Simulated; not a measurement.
One crystal and one scan (energy against volume) at two levels, PBEsol (plane waves to 420 eV, PAW, scalar-relativistic) and PBE (plane waves to 420 eV, PAW, scalar-relativistic), each from its own relaxed cell and on its own mesh. The cell shown is that of PBEsol.

MgO (rock salt)

```yaml
crystal:
  lattice:
    - [0.00000, 2.10707, 2.10707]
    - [2.10707, 0.00000, 2.10707]
    - [2.10707, 2.10707, 0.00000]
  atoms:
    - { symbol: Mg, position: [0.00000, 0.00000, 0.00000] }
    - { symbol: O, position: [0.50000, 0.50000, 0.50000] }
```

E(V) scan at fixed shape, V₀ the volume above. Symmetry pins the atoms to their sites.

E stands for the smeared free energy. MgO was relaxed with its symmetry unable to fall. The relaxation of MgO began in P3_121 and ended in this group. The relaxation of MgO began in Pnma and ended in this group. Percentages come from the unrounded values.

Results of PBEsol:

```
Item                                                     Result
-------------------------------------------------------  ------
Lattice constant a (Å)                                    4.214
Bulk modulus B₀ (third-order Birch-Murnaghan fit) (GPa)   157.4
```

Question: What does PBE give for the same quantities?

Answer: 
| quantity | PBE | PBEsol − PBE |
|---|---|---|
| Lattice constant a (Å) | 4.254 | -0.040 (-0.9 %) |
| Bulk modulus B₀ (third-order Birch-Murnaghan fit) (GPa) | 149.0 | +8.4 (+5.6 %) |

PBEsol gives the higher value for: bulk modulus B₀. PBEsol gives the lower value for: lattice constant a. For the lattice constant a the reference is 4.189 Å (measured, corrected to the static lattice; as given in Daniel Mejia-Rodriguez, S. B. Trickey, Physical Review B (2018), arXiv:1807.09216): PBEsol lies nearer. For the bulk modulus B₀ the reference is 169.8 GPa (measured, corrected to the static lattice; as given in Daniel Mejia-Rodriguez, S. B. Trickey, Physical Review B (2018), arXiv:1807.09216): both lie below it, PBEsol nearer. 

(Under strain, the slope of the energy per volume gives the stress and its curvature an elastic modulus.)
